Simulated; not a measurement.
# AlPN (doublet): one geometry, many settings at a displaced geometry (v2)

Aim: run AlPN (doublet) at one geometry under a spread of methods and options, and see what each costs and gives.

The runs use an electronic-structure code, Gaussian basis; the settings change from run to run.

31 further runs of the same task are left out: 10 for a known fault of the program, 8 that didn't finish, 13 set aside as unsound or not needed.

### Step 1. The system

The geometry is a PBE0/def2-TZVP stationary point (not a proven minimum) with its atoms shifted at random (size 0.100 Å).

3 atoms, charge 0, spin multiplicity 2.

Atoms are counted from 1 here; the program's logs count them from 0.

Bond lengths: Al1–N3 1.820 Å, P2–N3 1.522 Å. Angles: Al1–N3–P2 178.0°.

### Step 2. CASSCF(5,3)/6-31G

Input file in.yaml:

```yaml
crystal:
  periodic: [false, false, false]
  atoms:
    - {symbol: Al, position_ang: [0.084376, 0.005225, 1.718791]}
    - {symbol: P, position_ang: [-0.080498, 0.013599, -1.619437]}
    - {symbol: N, position_ang: [-0.003878, -0.018825, -0.099354]}
basis:
  gaussian: {orbitals: 6-31G}
magnetization: {spin_polarized: false, initial_magnetization: 1}
correlation: {active_space: {window: {electrons: 5, orbitals: 3}}}
```

On the command line:

```
$ dft run in.yaml --threads 1 --pin off --events-out ev --progress --plain --max-ram 2393MiB
```

The program printed:

```text
Functional definition: HF
  name "HF"
  cite "Fock, Z. Phys. 61, 126 (1930) doi:10.1007/BF01340294"
  parent pbe
  exchange = exact_x
  correlation = 0
410 factors; integrals over basis functions are off by at most 1.0e-4 eV
mean field evaluation 1: about -17330.3740 eV, gradient 3.4e1 eV
mean field evaluation 2: about -17330.3805 eV, gradient 3.4e1 eV
mean field evaluation 4: about -17333.1190 eV, gradient 3.4e0 eV
mean field evaluation 8: about -17333.1775 eV, gradient 1.9e-1 eV
mean field evaluation 16: about -17328.6742 eV, gradient 5.1e-1 eV
mean field evaluation 32: about -17333.1790 eV, gradient 6.1e-7 eV
mean field evaluation 64: about -17330.1870 eV, gradient 2.6e1 eV
mean field evaluation 96: about -17333.1792 eV, gradient 9.0e-3 eV
mean field evaluation 128: about -17333.1235 eV, gradient 2.9e0 eV
mean field evaluation 160: about -17333.1790 eV, gradient 6.4e-3 eV
mean field evaluation 192: about -17333.1789 eV, gradient 1.1e-2 eV
mean field -17333.17896368 eV, -636.9825780647 hartree, gradient 1.1e-6 eV, S^2 0.750000; 10 other end points of the search recorded, 0 dependent functions left out
reference -17333.17896368 eV, -636.9825780647 hartree; 18, 17 occupied and 17, 18 virtual orbitals, 410 factors
state -17333.17896368 eV, -636.9825780647 hartree
Total energy: -17333.17896368 eV, -636.9825780647 hartree
```

It took 11 s on 1 thread of AMD EPYC, shared host.

From the report: 3 determinants; active occupations 2.00, 2.00, 1.00. With so small a space the active step adds no correlation: the energy is the mean field's.

### Step 3. MRCISD+Q(3,4)/STO-3G

in.yaml, as its differences from that of step 2:

```diff
@@ -7,4 +7,4 @@
 basis:
-  gaussian: {orbitals: 6-31G}
+  gaussian: {orbitals: STO-3G}
 magnetization: {spin_polarized: false, initial_magnetization: 1}
-correlation: {active_space: {window: {electrons: 5, orbitals: 3}}}
+correlation: {method: fic_mrcisd_q, electrons: outside_noble_gas, active_space: {window: {electrons: 3, orbitals: 4}}}
```

Launched as before.

The program printed (excerpt; [...] marks lines left out):

```text
Functional definition: HF
  name "HF"
  cite "Fock, Z. Phys. 61, 126 (1930) doi:10.1007/BF01340294"
  parent pbe
[...]
255 factors; integrals over basis functions are off by at most 2.0e-5 eV
[...]
mean field -17131.94217012 eV, -629.5872623043 hartree, gradient 1.2e-6 eV, S^2 0.750000; 6 other end points of the search recorded, 0 dependent functions left out
reference -17131.94217012 eV, -629.5872623043 hartree; 18, 17 occupied and 5, 6 virtual orbitals, 255 factors
state -17133.22648190 eV, -629.6344598918 hartree
contracted CI cycle   1: correlation 0.00000000 eV, 0.0000000000 hartree, residual 1.07e1 eV
contracted CI cycle   2: correlation -2.46941762 eV, -0.0907494237 hartree, residual 3.00e0 eV
contracted CI cycle   3: correlation -2.75172085 eV, -0.1011238762 hartree, residual 9.15e-1 eV
contracted CI cycle   4: correlation -2.77845956 eV, -0.1021065056 hartree, residual 3.42e-1 eV
[...]
contracted CI cycle   6: correlation -3.41468129 eV, -0.1254872230 hartree, residual 4.29e-2 eV
contracted CI cycle   7: correlation -3.41475357 eV, -0.1254898789 hartree, residual 1.77e-2 eV
contracted CI cycle   8: correlation -3.41476574 eV, -0.1254903264 hartree, residual 7.28e-3 eV
contracted CI cycle   9: correlation -3.41476785 eV, -0.1254904040 hartree, residual 2.54e-3 eV
contracted CI cycle  10: correlation -3.41476808 eV, -0.1254904122 hartree, residual 8.60e-4 eV
state -17132.59771058 eV, -629.6113529721 hartree; corrected -17136.33977742 eV, -629.7488713918 hartree
state -17132.59771058 eV, -629.6113529721 hartree; corrected -17136.33977742 eV, -629.7488713918 hartree
the orbitals are reached from a further start. From the first start the search ends at -17133.22640177 eV, -629.6344569472 hartree
WARN: the results are in doubt because another end's mean lies 0.629 eV lower, and its corrected mean 0.060 eV higher
Total energy: -17136.33977742 eV, -629.7488713918 hartree
In doubt: another end's mean lies 0.629 eV lower, and its corrected mean 0.060 eV higher
```

Wall time 4.8 s (1 thread of AMD EPYC, shared host).

From the report: 12 determinants; active occupations 1.93, 1.00, 0.04, 0.03. The program marks this result as in doubt; its last lines say why.

### Step 4. HF/cc-pVDZ

Input file in.yaml:

```yaml
crystal:
  periodic: [false, false, false]
  atoms:
    - {symbol: Al, position_ang: [0.084376, 0.005225, 1.718791]}
    - {symbol: P, position_ang: [-0.080498, 0.013599, -1.619437]}
    - {symbol: N, position_ang: [-0.003878, -0.018825, -0.099354]}
basis:
  gaussian: {orbitals: cc-pVDZ, point_charges: [{charge: -0.50, position_ang: [3.248, 0.964, -0.671]}]}
magnetization: {spin_polarized: false, initial_magnetization: 1}
hamiltonian: {xc: hf}
output: {forces: true, orbitals: {seedname: orbitals}}
```

Same command.

The program printed (excerpt; [...] marks lines left out):

```text
Functional definition: HF
  name "HF"
  cite "Fock, Z. Phys. 61, 126 (1930) doi:10.1007/BF01340294"
  parent pbe
[...]
510 factors; integrals over basis functions are off by at most 9.7e-4 eV
[...]
mean field -17336.09453956 eV, -637.0897235017 hartree, gradient 2.4e-7 eV, S^2 0.750000; 4 other end points of the search recorded, 0 dependent functions left out
[...]
reference -17336.09453956 eV, -637.0897235017 hartree; 18, 17 occupied and 32, 33 virtual orbitals, 510 factors
Total energy: -17336.09453956 eV, -637.0897235017 hartree
Atom 0 at     0.084376     0.005225     1.718791 Å, force     0.125750     0.029027    -0.075579 eV/Å
Atom 1 at    -0.080498     0.013599    -1.619437 Å, force     0.178700     0.046808    -0.131463 eV/Å
Atom 2 at    -0.003878    -0.018825    -0.099354 Å, force    -0.237065    -0.058495     0.209468 eV/Å
Dipole moment:     0.169402     0.063882    -0.309469 e Å
```

Wall time 4.1 s (1 thread of AMD EPYC, shared host).

### Step 5. CCSD(T) on ROHF/cc-pVDZ

Input file in.yaml:

```yaml
crystal:
  periodic: [false, false, false]
  atoms:
    - {symbol: Al, position_ang: [0.084376, 0.005225, 1.718791]}
    - {symbol: P, position_ang: [-0.080498, 0.013599, -1.619437]}
    - {symbol: N, position_ang: [-0.003878, -0.018825, -0.099354]}
basis:
  gaussian: {orbitals: cc-pVDZ}
magnetization: {spin_polarized: false, initial_magnetization: 1}
correlation: {method: ccsd_t, electrons: outside_noble_gas}
accuracy: high
scf: {lower_state_search: full}
```

Same command.

The program printed (excerpt; [...] marks lines left out):

```text
Functional definition: HF
  name "HF"
  cite "Fock, Z. Phys. 61, 126 (1930) doi:10.1007/BF01340294"
  parent pbe
[...]
1002 factors; integrals over basis functions are off by at most 3.3e-9 eV
[...]
mean field -17335.96819602 eV, -637.0850804623 hartree, gradient 2.0e-8 eV, S^2 0.750000; 20 other end points of the search recorded, 0 dependent functions left out
[...]
determinant -17335.96819602 eV, -637.0850804623 hartree, with singles and doubles -17344.95649426 eV, -637.4153943302 hartree
determinant -17335.96810227 eV, -637.0850770173 hartree, with singles and doubles -17344.95655034 eV, -637.4153963911 hartree
determinant -17332.49289597 eV, -636.9573655414 hartree, with singles and doubles -17341.98534564 eV, -637.3062066325 hartree
determinant -17332.49153080 eV, -636.9573153722 hartree, with singles and doubles -17341.94215387 eV, -637.3046193642 hartree
determinant -17331.33667334 eV, -636.9148751434 hartree, with singles and doubles -17339.55887651 eV, -637.2170355368 hartree
determinant -17335.96819602 eV, -637.0850804623 hartree, with singles and doubles -17344.95617433 eV, -637.4153825730 hartree
determinant -17335.96810227 eV, -637.0850770173 hartree, with singles and doubles -17344.95622884 eV, -637.4153845764 hartree
11 core orbitals not correlated: weight in the atoms' cores, before any rotation towards them, 1.000 or more for the frozen orbitals, at most 0.000 for the correlated occupied ones
reference -17335.96819602 eV, -637.0850804623 hartree; 7, 6 occupied and 32, 33 virtual orbitals, 1002 factors
second order -8.30383445 eV of doubles, -0.07054569 eV of singles
cycle   1  -8.98797833 eV  change   -2.2e-8 eV  update   2.2e-6
[...]
cycle  14  -8.98797696 eV  change   1.8e-10 eV  update  9.1e-10
perturbative correction -0.40305610 eV, -0.0148120384 hartree
Total energy: -17345.35922907 eV, -637.4301945617 hartree
```

Run time: 54 s. Hardware: 1 thread of AMD EPYC, shared host.

From the report: correlation -9.3910 eV; T1 0.029; largest double amplitude 0.09.

### Step 6. CCSDT(Q)/B/STO-3G

Input file in.yaml:

```yaml
crystal:
  periodic: [false, false, false]
  atoms:
    - {symbol: Al, position_ang: [0.084376, 0.005225, 1.718791]}
    - {symbol: P, position_ang: [-0.080498, 0.013599, -1.619437]}
    - {symbol: N, position_ang: [-0.003878, -0.018825, -0.099354]}
basis:
  gaussian: {orbitals: STO-3G}
magnetization: {spin_polarized: false, initial_magnetization: 1}
hamiltonian: {xc: {name: PBE}}
correlation: {method: ccsdt_q_b, electrons: all, diis_vectors: 1}
scf: {lower_state_search: off}
```

The command is unchanged.

The program printed (excerpt; [...] marks lines left out):

```text
Functional definition: PBE
  name "PBE"
  cite "Perdew, Burke & Ernzerhof, Phys. Rev. Lett. 77, 3865 (1996) doi:10.1103/PhysRevLett.77.3865"
  parent pbe
[...]
394 factors; integrals over basis functions are off by at most 2.7e-8 eV
[...]
mean field -17158.47324346 eV, -630.5622612663 hartree, gradient 2.5e-6 eV, S^2 0.750000; 0 other end points of the search recorded, 0 dependent functions left out
reference -17131.34477927 eV, -629.5653085956 hartree; 18, 17 occupied and 5, 6 virtual orbitals, 394 factors
second order -4.71248651 eV of doubles, -0.47185463 eV of singles
cycle   1  -4.59559975 eV  change    5.6e-1 eV  update   1.4e-1
[...]
cycle  31  -5.26012339 eV  change    1.4e-6 eV  update   2.8e-6
perturbative correction -0.03548773 eV, -0.0013041501 hartree
Total energy: -17136.64039039 eV, -629.7599187150 hartree
Checks for a lower state left out: stability, starts, cluster_reference, orbital_swaps, neighbouring_geometries, increment
```

It took 77 s on 1 thread of AMD EPYC, shared host; peak memory 1.2 GiB.

From the report: correlation -5.2956 eV; T1 0.016; largest double amplitude 0.16. The orbitals are Kohn-Sham ones, so correlation energy and T1 don't compare with those on Hartree-Fock orbitals.

### Step 7. The runs in one table

Where basis and cores are those of an earlier UCCSDT(Q)/cc-pVDZ run (-17345.4302 eV), and the state is the same kind, the miss against it is given. † marks a result that the program doubts.

```tsv
level	correlated	functions	energy (eV)	from UCCSDT(Q) (meV)	time
CASSCF(5,3)/6-31G		35	-17333.1790		11 s
MRCISD+Q(3,4)/STO-3G †	outside noble gas	23	-17136.3398		4.8 s
HF/cc-pVDZ (beside a point charge)		50	-17336.0945		4.1 s
CCSD(T) on ROHF/cc-pVDZ	outside noble gas	50	-17345.3592	71.0	54 s
CCSDT(Q)/B/STO-3G (on PBE orbitals)	all	23	-17136.6404		77 s
```

### Step 8. Outcome

```
quantity                                      value
    runs                                          5
quickest  HF/cc-pVDZ (beside a point charge), 4.1 s
 slowest  CCSDT(Q)/B/STO-3G (on PBE orbitals), 77 s
```

What this shows: Total energies in different bases, with other cores or another treatment of relativity can't be set against each other. CCSDT(Q)/B/STO-3G (on PBE orbitals) took 19 times as long as HF/cc-pVDZ (beside a point charge); the jobs differ in more than the method.
